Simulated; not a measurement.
# AlC+ (triplet): correlated methods under varied settings

Aim: run AlC+ (triplet) at one geometry under a spread of methods and options, and see what each costs and gives.

Computed with an electronic-structure code, Gaussian basis. Level: the settings change from run to run.

17 further runs of the same task are left out: 7 that didn't finish, 10 set aside as unsound or not needed.

## 1. What is computed

The geometry is a PBE0/def2-TZVP stationary point (not a proven minimum) of the parent state, kept for this charge and spin.

2 atoms, charge 1, spin multiplicity 3.

Atoms are counted from 1 here; the program's logs count them from 0.

Bond lengths: Al1–C2 1.967 Å.

## 2. BCCD on UHF/cc-pVTZ-DK

Contents of in.yaml:

```yaml
crystal:
  periodic: [false, false, false]
  atoms:
    - {symbol: Al, position_ang: [0.000000, 0.000000, 0.000000]}
    - {symbol: C, position_ang: [0.000000, 0.000000, 1.966767]}
basis:
  gaussian: {orbitals: cc-pVTZ-DK, fitting: {mean_field: def2-universal-jkfit}}
total_charge: 1
magnetization: {spin_polarized: true, initial_magnetization: 2}
correlation: {method: bccd, electrons: outside_noble_gas}
output: {forces: true}
```

On the command line:

```console
dft run in.yaml --threads 1 --pin off --events-out ev --progress --plain --max-ram 2393MiB
```

Log, cut to the lines that bear on the results:

```text
Functional definition: HF
  name "HF"
  cite "Fock, Z. Phys. 61, 126 (1930) doi:10.1007/BF01340294"
  parent pbe
[...]
203 factors; integrals over basis functions are off by at most 3.4e-1 eV
[...]
mean field -7614.55530457 eV, -279.8297461120 hartree, gradient 1.1e-6 eV, S^2 2.791886; 15 other end points of the search recorded, 0 dependent functions left out
determinant -7614.55530457 eV, -279.8297461120 hartree, with singles and doubles -7617.99368875 eV, -279.9561044001 hartree
determinant -7613.72265706 eV, -279.7991468802 hartree, with singles and doubles -7617.54909086 eV, -279.9397657290 hartree
determinant -7613.56339958 eV, -279.7932942759 hartree, with singles and doubles -7617.79725383 eV, -279.9488855496 hartree
determinant -7613.54297333 eV, -279.7925436253 hartree, with singles and doubles -7617.82832291 eV, -279.9500273175 hartree
determinant -7613.48344861 eV, -279.7903561321 hartree, with singles and doubles -7617.44923794 eV, -279.9360962016 hartree
determinant -7612.62554803 eV, -279.7588288671 hartree, with singles and doubles -7616.16729780 eV, -279.8889857705 hartree
determinant -7611.23585237 eV, -279.7077584937 hartree, with singles and doubles -7615.10861677 eV, -279.8500799604 hartree
determinant -7614.55530457 eV, -279.8297461120 hartree, with singles and doubles -7618.02225606 eV, -279.9571542291 hartree
determinant -7613.72265706 eV, -279.7991468802 hartree, with singles and doubles -7617.76605278 eV, -279.9477389323 hartree
determinant -7613.56339958 eV, -279.7932942759 hartree, with singles and doubles -7617.83570907 eV, -279.9502987537 hartree
determinant -7613.54297333 eV, -279.7925436253 hartree, with singles and doubles -7617.96948866 eV, -279.9552150629 hartree
determinant -7613.48344861 eV, -279.7903561321 hartree, with singles and doubles -7617.37800638 eV, -279.9334784900 hartree
6 core orbitals not correlated: weight in the atoms' cores, before any rotation towards them, 1.000 or more for the frozen orbitals, at most 0.000 for the correlated occupied ones
reference -7614.55530457 eV, -279.8297461120 hartree; 4, 2 occupied and 54, 56 virtual orbitals, 203 factors
second order -2.68191286 eV of doubles, -0.00000000 eV of singles
cycle   1  -3.48815971 eV  change   -2.1e-2 eV  update   4.1e-2
[...]
cycle  19  -3.45834480 eV  change   -1.9e-6 eV  update   9.3e-7
WARN: the results are in doubt because among natural orbitals full CI differs from the method by -0.150 eV
[...]
Total energy: -7618.01364937 eV, -279.9568379391 hartree
Relativity: scalar
Atom 0 at     0.000000     0.000000     0.000000 Å, force     0.000000    -0.000000     0.055488 eV/Å
Atom 1 at     0.000000     0.000000     1.966767 Å, force    -0.000000     0.000000    -0.055488 eV/Å
Dipole moment:    -0.000000     0.000000    -0.654212 e Å
In doubt: among natural orbitals full CI differs from the method by -0.150 eV
```

It took 13 s on 1 thread of Arm Neoverse V2, shared host.

From the report: ⟨S²⟩ of the determinant 2.792 (pure triplet: 2.00); correlation -3.4583 eV; largest double amplitude 0.18. The determinant is far from a pure spin state, so its energy mixes those of several spin states (harmless only where they are near-degenerate, as at dissociation). The program marks this result as in doubt; its last lines say why.

## 3. CISD/STO-3G

Contents of in.yaml:

```yaml
crystal:
  periodic: [false, false, false]
  atoms:
    - {symbol: Al, position_ang: [0.000000, 0.000000, 0.000000]}
    - {symbol: C, position_ang: [0.000000, 0.000000, 1.966767]}
basis:
  gaussian: {orbitals: STO-3G}
total_charge: 1
magnetization: {spin_polarized: false, initial_magnetization: 2}
correlation: {active_space: {ras: {orbitals: [2, 2, 4], electrons: 6, max_holes: 2, max_particles: 2}, fixed_orbitals: true}}
scf: {lower_state_search: off}
```

Same command.

Log:

```text
Functional definition: HF
  name "HF"
  cite "Fock, Z. Phys. 61, 126 (1930) doi:10.1007/BF01340294"
  parent pbe
  exchange = exact_x
  correlation = 0
these checks for a lower state are left out or cut short: stability, starts, cluster_reference, orbital_swaps, neighbouring_geometries, increment
155 factors; integrals over basis functions are off by at most 2.6e-5 eV
mean field evaluation 1: about -7507.9421 eV, gradient 2.3e1 eV
mean field evaluation 2: about -7507.9499 eV, gradient 2.3e1 eV
mean field evaluation 4: about -7511.1777 eV, gradient 5.9e0 eV
mean field evaluation 8: about -7511.8493 eV, gradient 1.0e0 eV
mean field evaluation 16: about -7511.8898 eV, gradient 1.3e-6 eV
mean field -7511.88979061 eV, -276.0568580630 hartree, gradient 1.3e-6 eV, S^2 2.000000; 0 other end points of the search recorded, 0 dependent functions left out
reference -7511.88979061 eV, -276.0568580630 hartree; 10, 8 occupied and 4, 6 virtual orbitals, 155 factors
state -7513.82565738 eV, -276.1279998547 hartree
Total energy: -7513.82565738 eV, -276.1279998547 hartree
Checks for a lower state left out: stability, starts, cluster_reference, orbital_swaps, neighbouring_geometries, increment
```

Run time: 0.06 s. Hardware: 1 thread of Arm Neoverse V2, shared host.

From the report: 204 determinants.

## 4. CCSD on ROHF/cc-pVDZ

Contents of in.yaml:

```yaml
crystal:
  periodic: [false, false, false]
  atoms:
    - {symbol: Al, position_ang: [0.000000, 0.000000, 0.000000]}
    - {symbol: C, position_ang: [0.000000, 0.000000, 1.966767]}
basis:
  gaussian: {orbitals: cc-pVDZ}
total_charge: 1
magnetization: {spin_polarized: false, initial_magnetization: 2}
correlation: {method: ccsd, electrons: outside_noble_gas}
```

Launched as before.

Log, cut to the lines that bear on the results:

```text
Functional definition: HF
  name "HF"
  cite "Fock, Z. Phys. 61, 126 (1930) doi:10.1007/BF01340294"
  parent pbe
[...]
315 factors; integrals over basis functions are off by at most 5.9e-4 eV
[...]
mean field -7600.74714251 eV, -279.3223055158 hartree, gradient 1.5e-6 eV, S^2 2.000000; 14 other end points of the search recorded, 0 dependent functions left out
[...]
determinant -7600.74714251 eV, -279.3223055158 hartree, with singles and doubles -7604.83351244 eV, -279.4724768410 hartree
determinant -7600.74675906 eV, -279.3222914243 hartree, with singles and doubles -7604.84841136 eV, -279.4730243659 hartree
determinant -7600.52043017 eV, -279.3139739908 hartree, with singles and doubles -7604.17267668 eV, -279.4481915748 hartree
determinant -7598.44126499 eV, -279.2375660797 hartree, with singles and doubles -7601.80200609 eV, -279.3610710374 hartree
[...]
determinant -7600.10217291 eV, -279.2986033203 hartree, with singles and doubles -7604.80421732 eV, -279.4714002650 hartree
determinant -7600.10217291 eV, -279.2986033203 hartree, with singles and doubles -7604.80646679 eV, -279.4714829315 hartree
unrestricted determinant -7601.89251235 eV, -279.3643970810 hartree, S^2 2.7903
6 core orbitals not correlated: weight in the atoms' cores, before any rotation towards them, 1.000 or more for the frozen orbitals, at most 0.000 for the correlated occupied ones
reference -7600.74675906 eV, -279.3222914243 hartree; 4, 2 occupied and 22, 24 virtual orbitals, 315 factors
second order -2.89040747 eV of doubles, -0.10233150 eV of singles
cycle   1  -4.10402224 eV  change   -1.5e-6 eV  update   3.1e-6
[...]
cycle   3  -4.10402741 eV  change   -2.2e-6 eV  update   8.2e-7
WARN: the results are in doubt because among natural orbitals full CI differs from the method by -0.135 eV
Total energy: -7604.85078647 eV, -279.4731116498 hartree
In doubt: among natural orbitals full CI differs from the method by -0.135 eV
```

Wall time 2.2 s (1 thread of Arm Neoverse V2, shared host).

From the report: correlation -4.1040 eV; T1 0.090; largest double amplitude 0.22. Mind the lines of doubt at the end of the log.

## 5. CCSD/aug-cc-pVDZ

in.yaml, as its differences from that of step 4:

```diff
@@ -6,5 +6,7 @@
 basis:
-  gaussian: {orbitals: cc-pVDZ}
+  gaussian: {orbitals: aug-cc-pVDZ}
 total_charge: 1
 magnetization: {spin_polarized: false, initial_magnetization: 2}
+hamiltonian: {xc: {name: PBE0}}
 correlation: {method: ccsd, electrons: outside_noble_gas}
+output: {forces: true}
```

Launched as before.

Log, cut to the lines that bear on the results:

```text
Functional definition: PBE0
  name "PBE0"
  cite "Adamo & Barone, J. Chem. Phys. 110, 6158 (1999) doi:10.1063/1.478522"
  cite "Perdew, Burke & Ernzerhof, Phys. Rev. Lett. 77, 3865 (1996) doi:10.1103/PhysRevLett.77.3865"
  parent pbe
[...]
513 factors; integrals over basis functions are off by at most 7.3e-4 eV
[...]
mean field -7614.94252328 eV, -279.8439761370 hartree, gradient 3.5e-6 eV, S^2 2.000000; 2 other end points of the search recorded, 0 dependent functions left out
[...]
unrestricted determinant -7601.93299912 eV, -279.3658849425 hartree, S^2 2.7898
6 core orbitals not correlated: weight in the atoms' cores, before any rotation towards them, 1.000 or more for the frozen orbitals, at most 0.000 for the correlated occupied ones
reference -7600.45790600 eV, -279.3116762700 hartree; 4, 2 occupied and 40, 42 virtual orbitals, 513 factors
second order -3.52274844 eV of doubles, -0.24869473 eV of singles
cycle   1  -4.01843034 eV  change   -2.4e-1 eV  update   1.0e-1
[...]
cycle  21  -4.42697916 eV  change    9.0e-8 eV  update   9.9e-8
WARN: the results are in doubt because among natural orbitals full CI differs from the method by -0.178 eV
[...]
Total energy: -7604.88488516 eV, -279.4743647534 hartree
Atom 0 at     0.000000     0.000000     0.000000 Å, force    -0.000000    -0.000000    -0.628167 eV/Å
Atom 1 at     0.000000     0.000000     1.966767 Å, force     0.000000     0.000000     0.628167 eV/Å
Dipole moment:     0.000000     0.000000    -0.625290 e Å
In doubt: among natural orbitals full CI differs from the method by -0.178 eV
```

Run time: 6 s. Hardware: 1 thread of Arm Neoverse V2, shared host.

From the report: correlation -4.4270 eV; T1 0.069; largest double amplitude 0.22. The orbitals are Kohn-Sham ones, so correlation energy and T1 don't compare with those on Hartree-Fock orbitals. The program marks this result as in doubt; its last lines say why.

## 6. All runs side by side

Where basis and cores are those of an earlier FCI/cc-pVDZ run (-7605.1285 eV), and the state is the same kind, the miss against it is given. † marks a result that the program doubts.

```csv
level,correlated,functions,energy (eV),from FCI (meV),time
BCCD on UHF/cc-pVTZ-DK †,outside noble gas,64,-7618.0136,,13 s
CISD/STO-3G,outside noble gas,14,-7513.8257,,0.06 s
CCSD on ROHF/cc-pVDZ †,outside noble gas,32,-7604.8508,277.7,2.2 s
CCSD/aug-cc-pVDZ (on PBE0 orbitals) †,outside noble gas,50,-7604.8849,,6 s
```

## 7. Results

| quantity | value |
| --- | --- |
| runs | 4 |
| quickest | CISD/STO-3G, 0.06 s |
| slowest | BCCD on UHF/cc-pVTZ-DK †, 13 s |

In words: Total energies in different bases, with other cores or another treatment of relativity can't be set against each other. BCCD on UHF/cc-pVTZ-DK † took 209 times as long as CISD/STO-3G; the jobs differ in more than the method.
